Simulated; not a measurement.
**SiH4 (singlet): correlated methods under varied settings at distance H1–H2 along a hydrogen transfer = 0.745 Å**

What do other methods and options give for SiH4 (singlet) at this geometry, and how long do they take?

The runs use an electronic-structure code, Gaussian basis; the settings change from run to run.

8 further runs of the same task are left out: 1 for a mislabelled method, 5 that didn't finish, 2 set aside as unsound or not needed.

### Step 1. The system

The geometry derives from fragments relaxed apart (PBE0/def2-TZVP) and kept rigid, so it is no stationary point. A hydrogen atom is moved between rigid fragments.

5 atoms, charge 0, spin multiplicity 1.

Atoms are counted from 1 here; the program's logs count them from 0.

Bond lengths: H1–H2 0.745 Å, Si3–H4 1.526 Å, Si3–H5 1.526 Å. Angles: H4–Si3–H5 91.2°.

### Step 2. HF/aug-cc-pVDZ

The input, in.yaml:

```yaml
crystal:
  periodic: [false, false, false]
  atoms:
    - {symbol: H, position_ang: [-2.709490, 0.054876, 0.000000]}
    - {symbol: H, position_ang: [-1.964490, 0.054876, 0.000000]}
    - {symbol: Si, position_ang: [0.115510, 0.054876, 0.000000]}
    - {symbol: H, position_ang: [0.727690, -0.819409, 1.090012]}
    - {symbol: H, position_ang: [0.727690, -0.819409, -1.090012]}
basis:
  gaussian: {orbitals: aug-cc-pVDZ, fitting: {mean_field: def2-universal-jkfit}}
magnetization: {spin_polarized: false}
hamiltonian: {xc: hf}
output: {forces: true, orbitals: {seedname: orbitals}}
```

Run with:

```console
$ dft run in.yaml --threads 1 --pin off --events-out ev --progress --plain --max-ram 2393MiB
```

Output:

```text
Functional definition: HF
  name "HF"
  cite "Fock, Z. Phys. 61, 126 (1930) doi:10.1007/BF01340294"
  parent pbe
  exchange = exact_x
  correlation = 0
200 factors; integrals over basis functions are off by at most 3.8e-1 eV
mean field evaluation 1: about -7921.4936 eV, gradient 8.9e0 eV
mean field evaluation 2: about -7921.9943 eV, gradient 2.4e0 eV
mean field evaluation 4: about -7922.0472 eV, gradient 1.5e-1 eV
mean field -7922.04776245 eV, -291.1298855132 hartree, gradient 1.1e-5 eV, S^2 0.000000; 0 other end points of the search recorded, 0 dependent functions left out
the calculation of the forces begins
reference -7922.04776245 eV, -291.1298855132 hartree; 9, 9 occupied and 54, 54 virtual orbitals, 200 factors
Total energy: -7922.04776245 eV, -291.1298855132 hartree
Atom 0 at    -2.709490     0.054876     0.000000 Å, force    -0.631731    -0.290357    -0.000000 eV/Å
Atom 1 at    -1.964490     0.054876     0.000000 Å, force    -0.469523     0.113241     0.000000 eV/Å
Atom 2 at     0.115510     0.054876     0.000000 Å, force     1.663762     0.328913    -0.000000 eV/Å
Atom 3 at     0.727690    -0.819409     1.090012 Å, force    -0.281254    -0.075898     0.114066 eV/Å
Atom 4 at     0.727690    -0.819409    -1.090012 Å, force    -0.281254    -0.075898    -0.114066 eV/Å
Dipole moment:    -0.087540    -0.036503    -0.000000 e Å
```

Run time: 0.12 s. Hardware: 1 thread of Intel Xeon 6975P-C, shared host.

### Step 3. CASCI(4,3)/def2-mTZVP

in.yaml, as its differences from that of step 2:

```diff
@@ -9,5 +9,4 @@
 basis:
-  gaussian: {orbitals: aug-cc-pVDZ, fitting: {mean_field: def2-universal-jkfit}}
-magnetization: {spin_polarized: false}
-hamiltonian: {xc: hf}
-output: {forces: true, orbitals: {seedname: orbitals}}
+  gaussian: {orbitals: def2-mTZVP}
+correlation: {active_space: {window: {electrons: 4, orbitals: 3}, fixed_orbitals: true}}
+scf: {lower_state_search: off}
```

Same command.

Output:

```text
Functional definition: HF
  name "HF"
  cite "Fock, Z. Phys. 61, 126 (1930) doi:10.1007/BF01340294"
  parent pbe
  exchange = exact_x
  correlation = 0
these checks for a lower state are left out or cut short: stability, starts, cluster_reference, orbital_swaps, neighbouring_geometries, increment
329 factors; integrals over basis functions are off by at most 1.3e-3 eV
mean field evaluation 1: about -7921.4519 eV, gradient 8.9e0 eV
mean field evaluation 2: about -7921.4499 eV, gradient 8.9e0 eV
mean field evaluation 4: about -7921.9601 eV, gradient 4.7e-1 eV
mean field evaluation 8: about -7921.9627 eV, gradient 1.2e-3 eV
mean field -7921.96265108 eV, -291.1267577282 hartree, gradient 3.1e-6 eV, S^2 0.000000; 0 other end points of the search recorded, 0 dependent functions left out
reference -7921.96265108 eV, -291.1267577282 hartree; 9, 9 occupied and 25, 25 virtual orbitals, 329 factors
state -7922.04637675 eV, -291.1298345895 hartree
Total energy: -7922.04637675 eV, -291.1298345895 hartree
Checks for a lower state left out: stability, starts, cluster_reference, orbital_swaps, neighbouring_geometries, increment
```

Run time: 0.09 s. Hardware: 1 thread of Intel Xeon 6975P-C, shared host.

From the report: 5 determinants; active occupations 2.00, 1.98, 0.02.

### Step 4. MP2 on RHF/6-31G*

in.yaml, as its differences from that of step 3:

```diff
@@ -9,4 +9,6 @@
 basis:
-  gaussian: {orbitals: def2-mTZVP}
-correlation: {active_space: {window: {electrons: 4, orbitals: 3}, fixed_orbitals: true}}
-scf: {lower_state_search: off}
+  gaussian: {orbitals: "6-31G*"}
+magnetization: {spin_polarized: false}
+correlation: {method: mp2, electrons: outside_noble_gas}
+accuracy: high
+output: {forces: true}
```

The command is unchanged.

Output, shortened:

```text
Functional definition: HF
  name "HF"
  cite "Fock, Z. Phys. 61, 126 (1930) doi:10.1007/BF01340294"
  parent pbe
[...]
530 factors; integrals over basis functions are off by at most 3.7e-9 eV
[...]
mean field -7921.45741595 eV, -291.1081906796 hartree, gradient 1.3e-8 eV, S^2 0.000000; 0 other end points of the search recorded, 0 dependent functions left out; unrestricted orbitals would lower it
[...]
5 core orbitals not correlated: weight in the atoms' cores, before any rotation towards them, 1.000 or more for the frozen orbitals, at most 0.000 for the correlated occupied ones
reference -7921.45741595 eV, -291.1081906796 hartree; 4, 4 occupied and 18, 18 virtual orbitals, 530 factors
second order -2.40095248 eV of doubles, -0.00000000 eV of singles
[...]
Total energy: -7923.85836844 eV, -291.1964240559 hartree
Atom 0 at    -2.709490     0.054876     0.000000 Å, force    -0.322753    -0.242345     0.000000 eV/Å
Atom 1 at    -1.964490     0.054876     0.000000 Å, force    -0.644844     0.040332    -0.000000 eV/Å
Atom 2 at     0.115510     0.054876     0.000000 Å, force     1.542475     0.362307     0.000000 eV/Å
Atom 3 at     0.727690    -0.819409     1.090012 Å, force    -0.287439    -0.080146     0.014691 eV/Å
Atom 4 at     0.727690    -0.819409    -1.090012 Å, force    -0.287439    -0.080146    -0.014691 eV/Å
Dipole moment:    -0.066902    -0.096503     0.000000 e Å
```

Wall time 0.33 s (1 thread of Intel Xeon 6975P-C, shared host).

### Step 5. CCSD(T) on UHF/6-31G

in.yaml, as its differences from that of step 4:

```diff
@@ -9,6 +9,4 @@
 basis:
-  gaussian: {orbitals: "6-31G*"}
-magnetization: {spin_polarized: false}
-correlation: {method: mp2, electrons: outside_noble_gas}
-accuracy: high
-output: {forces: true}
+  gaussian: {orbitals: 6-31G}
+magnetization: {spin_polarized: true, initial_magnetization: 0}
+correlation: {method: ccsd_t, electrons: outside_noble_gas, diis_vectors: 4}
```

The command is unchanged.

Output, shortened:

```text
Functional definition: HF
  name "HF"
  cite "Fock, Z. Phys. 61, 126 (1930) doi:10.1007/BF01340294"
  parent pbe
[...]
268 factors; integrals over basis functions are off by at most 9.3e-4 eV
[...]
mean field -7920.69377456 eV, -291.0801273760 hartree, gradient 2.6e-6 eV, S^2 0.271726; 5 other end points of the search recorded, 0 dependent functions left out
determinant -7920.69377456 eV, -291.0801273760 hartree, with singles and doubles -7923.11367278 eV, -291.1690569952 hartree
determinant -7919.22105673 eV, -291.0260059940 hartree, with singles and doubles -7921.80588414 eV, -291.1209966492 hartree
determinant -7920.65548133 eV, -291.0787201259 hartree, with singles and doubles -7923.13275304 eV, -291.1697581821 hartree
determinant -7920.69377456 eV, -291.0801273760 hartree, with singles and doubles -7923.12787631 eV, -291.1695789653 hartree
determinant -7920.65548133 eV, -291.0787201259 hartree, with singles and doubles -7923.13255827 eV, -291.1697510242 hartree
5 core orbitals not correlated: weight in the atoms' cores, before any rotation towards them, 1.000 or more for the frozen orbitals, at most 0.000 for the correlated occupied ones
reference -7920.65548133 eV, -291.0787201259 hartree; 4, 4 occupied and 12, 12 virtual orbitals, 268 factors
second order -1.74167637 eV of doubles, -0.00000000 eV of singles
cycle   1  -2.47707194 eV  change    5.0e-6 eV  update   3.5e-6
cycle   2  -2.47706685 eV  change    5.1e-6 eV  update   2.4e-6
perturbative correction -0.02211589 eV, -0.0008127438 hartree
Total energy: -7923.15466407 eV, -291.1705633976 hartree
```

Run time: 0.36 s. Hardware: 1 thread of Intel Xeon 6975P-C, shared host.

From the report: ⟨S²⟩ of the determinant 0.000 (pure singlet: 0.00); correlation -2.4992 eV; T1 0.010; largest double amplitude 0.11.

### Step 6. The runs in one table

Where basis and cores are those of an earlier FCI/6-31G run (-7923.1649 eV), and the state is the same kind, the miss against it is given.

```tsv
level	correlated	functions	energy (eV)	from FCI (meV)	time
HF/aug-cc-pVDZ		63	-7922.0478		0.12 s
CASCI(4,3)/def2-mTZVP		34	-7922.0464		0.09 s
MP2 on RHF/6-31G*	outside noble gas	27	-7923.8584		0.33 s
CCSD(T) on UHF/6-31G	outside noble gas	21	-7923.1547	10.3	0.36 s
```

### Step 7. Outcome

| quantity | value |
| --- | --- |
| runs | 4 |
| quickest | CASCI(4,3)/def2-mTZVP, 0.09 s |
| slowest | CCSD(T) on UHF/6-31G, 0.36 s |

What this shows: Total energies in different bases, with other cores or another treatment of relativity can't be set against each other. CCSD(T) on UHF/6-31G took 4 times as long as CASCI(4,3)/def2-mTZVP; the jobs differ in more than the method.
